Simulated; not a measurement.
# CHSi (doublet): one geometry, many settings at distance Si1–H3 = 4.045 Å, part 2 of 2

Gaussian basis; the settings change from run to run.

### Step 6. BCCD(T) on ROHF/6-31++G**

Input file in.yaml:

```yaml
crystal:
  periodic: [false, false, false]
  atoms:
    - {symbol: Si, position_ang: [0.000000, 0.000000, 0.772910]}
    - {symbol: C, position_ang: [0.000000, 0.000000, 2.499180]}
    - {symbol: H, position_ang: [0.000000, 0.000000, -3.272090]}
basis:
  gaussian: {orbitals: "6-31++G**"}
magnetization: {spin_polarized: false, initial_magnetization: 1}
hamiltonian: {pseudopotentials: {relativity: scalar}}
correlation: {method: bccd_t, electrons: outside_noble_gas}
```

Command:

```console
dft run in.yaml --threads 1 --pin off --events-out ev --progress --plain --max-ram 2393MiB
```

Log, shortened:

```text
Functional definition: HF
  name "HF"
  cite "Fock, Z. Phys. 61, 126 (1930) doi:10.1007/BF01340294"
  parent pbe
[...]
413 factors; integrals over basis functions are off by at most 8.1e-4 eV
[...]
mean field -8914.15616445 eV, -327.5891968113 hartree, gradient 1.8e-6 eV, S^2 0.750000; 13 other end points of the search recorded, 0 dependent functions left out
[...]
determinant -8914.15616445 eV, -327.5891968113 hartree, with singles and doubles -8919.58198363 eV, -327.7885919887 hartree
determinant -8913.10041723 eV, -327.5503988166 hartree, with singles and doubles -8919.91729907 eV, -327.8009146036 hartree
determinant -8910.72173640 eV, -327.4629839087 hartree, with singles and doubles -8918.77219597 eV, -327.7588328410 hartree
determinant -8910.45038239 eV, -327.4530118326 hartree, with singles and doubles -8919.19404842 eV, -327.7743356325 hartree
[...]
determinant -8913.10041723 eV, -327.5503988166 hartree, with singles and doubles -8919.91783192 eV, -327.8009341856 hartree
determinant -8910.45038239 eV, -327.4530118326 hartree, with singles and doubles -8920.86945444 eV, -327.8359056681 hartree
unrestricted determinant -8916.25064528 eV, -327.6661675622 hartree, S^2 2.2943
6 core orbitals not correlated: weight in the atoms' cores, before any rotation towards them, 1.000 or more for the frozen orbitals, at most 0.000 for the correlated occupied ones
reference -8910.45038239 eV, -327.4530118326 hartree; 5, 4 occupied and 37, 38 virtual orbitals, 413 factors
second order -8.62590675 eV of doubles, -0.04702990 eV of singles
cycle   1  -10.87540223 eV  change   -4.6e-1 eV  update   1.5e-1
[...]
cycle  25  -10.45257878 eV  change   -1.4e-6 eV  update   1.4e-6
perturbative correction -0.31732297 eV, -0.0116614042 hartree
WARN: these amplitudes may be one of several solutions (largest doubles amplitude 0.08, level shift 8.60 eV)
Total energy: -8921.22028415 eV, -327.8487984221 hartree
Relativity: scalar
```

Wall time 13 s (1 thread of Arm Neoverse V1, shared host).

From the report: correlation -10.7699 eV; largest double amplitude 0.08. The report flags that the cluster equations may have other roots.

### Step 7. CCSD on ROHF/aug-cc-pVDZ

in.yaml, as its differences from that of step 6:

```diff
@@ -7,5 +7,5 @@
 basis:
-  gaussian: {orbitals: "6-31++G**"}
+  gaussian: {orbitals: aug-cc-pVDZ}
 magnetization: {spin_polarized: false, initial_magnetization: 1}
 hamiltonian: {pseudopotentials: {relativity: scalar}}
-correlation: {method: bccd_t, electrons: outside_noble_gas}
+correlation: {method: ccsd, electrons: valence}
```

Launched as before.

Log, shortened:

```text
Functional definition: HF
  name "HF"
  cite "Fock, Z. Phys. 61, 126 (1930) doi:10.1007/BF01340294"
  parent pbe
[...]
603 factors; integrals over basis functions are off by at most 6.1e-4 eV
[...]
mean field -8914.72909294 eV, -327.6102515452 hartree, gradient 2.5e-6 eV, S^2 0.750000; 12 other end points of the search recorded, 0 dependent functions left out
[...]
determinant -8914.72909294 eV, -327.6102515452 hartree, with singles and doubles -8920.39337952 eV, -327.8184102375 hartree
determinant -8913.61426569 eV, -327.5692823993 hartree, with singles and doubles -8920.66161148 eV, -327.8282675804 hartree
determinant -8911.29934227 eV, -327.4842105327 hartree, with singles and doubles -8919.63217554 eV, -327.7904365074 hartree
determinant -8911.03710234 eV, -327.4745733930 hartree, with singles and doubles -8919.94645807 eV, -327.8019861773 hartree
[...]
determinant -8914.72909294 eV, -327.6102515452 hartree, with singles and doubles -8920.38461648 eV, -327.8180882017 hartree
determinant -8913.61426569 eV, -327.5692823993 hartree, with singles and doubles -8920.65669792 eV, -327.8280870101 hartree
determinant -8911.03710234 eV, -327.4745733930 hartree, with singles and doubles -8921.62461423 eV, -327.8636572785 hartree
unrestricted determinant -8916.74437255 eV, -327.6843117048 hartree, S^2 2.2862
6 core orbitals not correlated: weight in the atoms' cores, before any rotation towards them, 1.000 or more for the frozen orbitals, at most 0.000 for the correlated occupied ones
reference -8911.03710234 eV, -327.4745733930 hartree; 5, 4 occupied and 48, 49 virtual orbitals, 603 factors
second order -8.79447056 eV of doubles, -0.05351503 eV of singles
cycle   1  -10.58751240 eV  change   -5.1e-7 eV  update   1.3e-6
cycle   2  -10.58751271 eV  change   -3.1e-7 eV  update   1.1e-6
WARN: these amplitudes may be one of several solutions (largest doubles amplitude 0.10, level shift 8.48 eV)
Total energy: -8921.62461505 eV, -327.8636573086 hartree
Relativity: scalar
```

It took 20 s on 1 thread of Arm Neoverse V1, shared host.

From the report: correlation -10.5875 eV; T1 0.343; largest double amplitude 0.10. The report flags that the cluster equations may have other roots.

### Step 8. BCCD on ROHF/6-31G

in.yaml, as its differences from that of step 7:

```diff
@@ -7,5 +7,7 @@
 basis:
-  gaussian: {orbitals: aug-cc-pVDZ}
+  gaussian: {orbitals: 6-31G, fitting: {mean_field: def2-universal-jkfit}}
 magnetization: {spin_polarized: false, initial_magnetization: 1}
 hamiltonian: {pseudopotentials: {relativity: scalar}}
-correlation: {method: ccsd, electrons: valence}
+correlation: {method: bccd, electrons: valence}
+scf: {omitted_lower_state_checks: [cluster_reference]}
+output: {forces: true}
```

Same command.

Log, shortened:

```text
Functional definition: HF
  name "HF"
  cite "Fock, Z. Phys. 61, 126 (1930) doi:10.1007/BF01340294"
  parent pbe
[...]
221 factors; integrals over basis functions are off by at most 2.0e-1 eV
[...]
mean field -8912.84055271 eV, -327.5408489717 hartree, gradient 1.3e-6 eV, S^2 0.750000; 10 other end points of the search recorded, 0 dependent functions left out
6 core orbitals not correlated: weight in the atoms' cores, before any rotation towards them, 1.000 or more for the frozen orbitals, at most 0.000 for the correlated occupied ones
reference -8912.84055271 eV, -327.5408489717 hartree; 5, 4 occupied and 13, 14 virtual orbitals, 221 factors
second order -2.84000212 eV of doubles, -0.00007789 eV of singles
cycle   1  -3.26299921 eV  change   -4.2e-1 eV  update   7.9e-2
[...]
cycle  33  -3.66606819 eV  change   -1.3e-7 eV  update   1.8e-7
WARN: the results are in doubt because among natural orbitals the method converges to other amplitudes
[...]
Total energy: -8916.50662090 eV, -327.6755744927 hartree
Relativity: scalar
Atom 0 at     0.000000     0.000000     0.772910 Å, force     0.000000     0.000000    -4.002350 eV/Å
Atom 1 at     0.000000     0.000000     2.499180 Å, force    -0.000000    -0.000000     4.007323 eV/Å
Atom 2 at     0.000000     0.000000    -3.272090 Å, force    -0.000000    -0.000000    -0.004973 eV/Å
Dipole moment:     0.000000    -0.000000    -0.333749 e Å
In doubt: among natural orbitals the method converges to other amplitudes
Checks for a lower state left out: cluster_reference
```

Wall time 1.3 s (1 thread of Arm Neoverse V1, shared host).

From the report: correlation -3.6661 eV; largest double amplitude 0.36. Mind the lines of doubt at the end of the log.

### Step 9. CCSD(T) on UHF/STO-3G

Input file in.yaml:

```yaml
crystal:
  periodic: [false, false, false]
  atoms:
    - {symbol: Si, position_ang: [0.000000, 0.000000, 0.772910]}
    - {symbol: C, position_ang: [0.000000, 0.000000, 2.499180]}
    - {symbol: H, position_ang: [0.000000, 0.000000, -3.272090]}
basis:
  gaussian: {orbitals: STO-3G}
magnetization: {spin_polarized: true, initial_magnetization: 1}
correlation: {method: ccsd_t, electrons: valence}
scf: {omitted_lower_state_checks: [cluster_reference]}
```

Launched as before.

Log, shortened:

```text
Functional definition: HF
  name "HF"
  cite "Fock, Z. Phys. 61, 126 (1930) doi:10.1007/BF01340294"
  parent pbe
[...]
167 factors; integrals over basis functions are off by at most 3.0e-5 eV
[...]
mean field -8796.34559007 eV, -323.2597380578 hartree, gradient 8.9e-6 eV, S^2 2.414739; 21 other end points of the search recorded, 0 dependent functions left out
6 core orbitals not correlated: weight in the atoms' cores, before any rotation towards them, 1.000 or more for the frozen orbitals, at most 0.000 for the correlated occupied ones
reference -8796.34559007 eV, -323.2597380578 hartree; 5, 4 occupied and 4, 5 virtual orbitals, 167 factors
second order -1.03111437 eV of doubles, -0.00000000 eV of singles
cycle   1  -1.30182015 eV  change   -2.7e-1 eV  update   8.4e-2
[...]
cycle  14  -2.21830169 eV  change    9.0e-6 eV  update   1.0e-5
perturbative correction -0.05700421 eV, -0.0020948661 hartree
Total energy: -8798.62089597 eV, -323.3433540075 hartree
Checks for a lower state left out: cluster_reference
```

Run time: 0.84 s. Hardware: 1 thread of Arm Neoverse V1, shared host.

From the report: ⟨S²⟩ of the determinant 2.415 (pure doublet: 0.75); correlation -2.2753 eV; T1 0.097; largest double amplitude 0.27. The determinant is far from a pure spin state, so its energy mixes those of several spin states (harmless only where they are near-degenerate, as at dissociation).

### Step 10. CISDT/6-31G

Input file in.yaml:

```yaml
crystal:
  periodic: [false, false, false]
  atoms:
    - {symbol: Si, position_ang: [0.000000, 0.000000, 0.772910]}
    - {symbol: C, position_ang: [0.000000, 0.000000, 2.499180]}
    - {symbol: H, position_ang: [0.000000, 0.000000, -3.272090]}
basis:
  gaussian: {orbitals: 6-31G}
magnetization: {spin_polarized: false, initial_magnetization: 1}
correlation: {active_space: {ras: {orbitals: [4, 1, 13], electrons: 9, max_holes: 3, max_particles: 3}, fixed_orbitals: true}}
accuracy: high
output: {forces: true}
```

Launched as before.

Log, shortened:

```text
Functional definition: HF
  name "HF"
  cite "Fock, Z. Phys. 61, 126 (1930) doi:10.1007/BF01340294"
  parent pbe
[...]
511 factors; integrals over basis functions are off by at most 2.9e-9 eV
[...]
mean field -8897.60770694 eV, -326.9810522151 hartree, gradient 1.1e-8 eV, S^2 0.750000; 10 other end points of the search recorded, 0 dependent functions left out
reference -8897.60770694 eV, -326.9810522151 hartree; 11, 10 occupied and 13, 14 virtual orbitals, 511 factors
state -8902.92696229 eV, -327.1765312437 hartree
[...]
Total energy: -8902.92696229 eV, -327.1765312437 hartree
Atom 0 at     0.000000     0.000000     0.772910 Å, force    -0.000000    -0.000000    -1.840772 eV/Å
Atom 1 at     0.000000     0.000000     2.499180 Å, force     0.000000     0.000000     1.833808 eV/Å
Atom 2 at     0.000000     0.000000    -3.272090 Å, force     0.000000     0.000000     0.006964 eV/Å
Dipole moment:     0.000000    -0.000000    -0.200309 e Å
```

Wall time 4 s (1 thread of Arm Neoverse V1, shared host).

From the report: 30,040 determinants.

### Step 11. The runs in one table

Where basis and cores are those of an earlier FCI/6-31G run (-8903.2380 eV), and the state is the same kind, the miss against it is given. † marks a result that the program doubts.

| level | correlated | functions | energy (eV) | from FCI (meV) | time |
| --- | --- | --- | --- | --- | --- |
| CCSDT(Q)/B on UHF/STO-3G | all | 15 | -8798.7201 |  | 13 s |
| BCCD(T) on UHF/6-31G | all | 24 | -8903.2946 |  | 11 s |
| MP2 on UHF/6-31G | outside noble gas | 24 | -8901.9779 | 1260.1 | 1 s |
| CCSDT(Q)/B on UHF/6-31G | outside noble gas | 24 | -8903.2242 | 13.8 | 25 s |
| BCCD(T) on ROHF/6-31++G** (relativity set) † | outside noble gas | 48 | -8921.2203 |  | 13 s |
| CCSD on ROHF/aug-cc-pVDZ (relativity set) † | valence | 59 | -8921.6246 |  | 20 s |
| BCCD on ROHF/6-31G (relativity set) † | valence | 24 | -8916.5066 |  | 1.3 s |
| CCSD(T) on UHF/STO-3G | valence | 15 | -8798.6209 |  | 0.84 s |
| CISDT/6-31G | outside noble gas | 24 | -8902.9270 | 311.1 | 4 s |

### Step 12. Outcome

What follows sums up all 2 parts.

| quantity | value |
| --- | --- |
| runs | 9 |
| quickest | CCSD(T) on UHF/STO-3G, 0.84 s |
| slowest | CCSDT(Q)/B on UHF/6-31G, 25 s |

In words: Total energies in different bases, with other cores or another treatment of relativity can't be set against each other. CCSDT(Q)/B on UHF/6-31G took 30 times as long as CCSD(T) on UHF/STO-3G; the jobs differ in more than the method. Among the correlated runs with a miss given, it spans +14 to +1260 meV.
